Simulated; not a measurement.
We consider hcp Ru, described by RPBE (PAW).

Numerical settings: plane-wave cutoff 520 eV, 30×30×16 k mesh (along the axes of the cell as run), Fermi–Dirac smearing 0.058 eV (set by the program), no spin polarisation, scalar-relativistic PAW data made under PBE.

Computed at the level's own relaxed cell.

```
CELL_PARAMETERS angstrom
      2.73506     0.00000     0.00000
     -1.36753     2.36863     0.00000
      0.00000     0.00000     4.31135
ATOMIC_POSITIONS crystal
  Ru 0.66667 0.33333 0.75000
  Ru 0.33333 0.66667 0.25000
```

Problem. Give the elastic tensor (Voigt notation, GPa, ions relaxed, in the Cartesian axes of the cell as printed).

Solution. 
```
  539.7   169.1   157.4     0.0     0.0     0.0
  169.1   539.7   157.4     0.0     0.0     0.0
  157.4   157.4   610.5     0.0     0.0     0.0
    0.0     0.0     0.0   179.5     0.0     0.0
    0.0     0.0     0.0     0.0   179.5     0.0
    0.0     0.0     0.0     0.0     0.0   185.3
```

Measured, for comparison: elastic constant C11 563 GPa, elastic constant C12 188 GPa, elastic constant C44 181 GPa, elastic constant C33 624 GPa, elastic constant C13 168 GPa (temperature not stated, not corrected to a static lattice; as tabulated in Mehl and Papaconstantopoulos (1996), arXiv:mtrl-th/9602003). Computed (rounded) less measured: elastic constant C11 -4 %, elastic constant C12 -10 %, elastic constant C33 -2 %.

Static lattice: no zero-point or thermal effects.
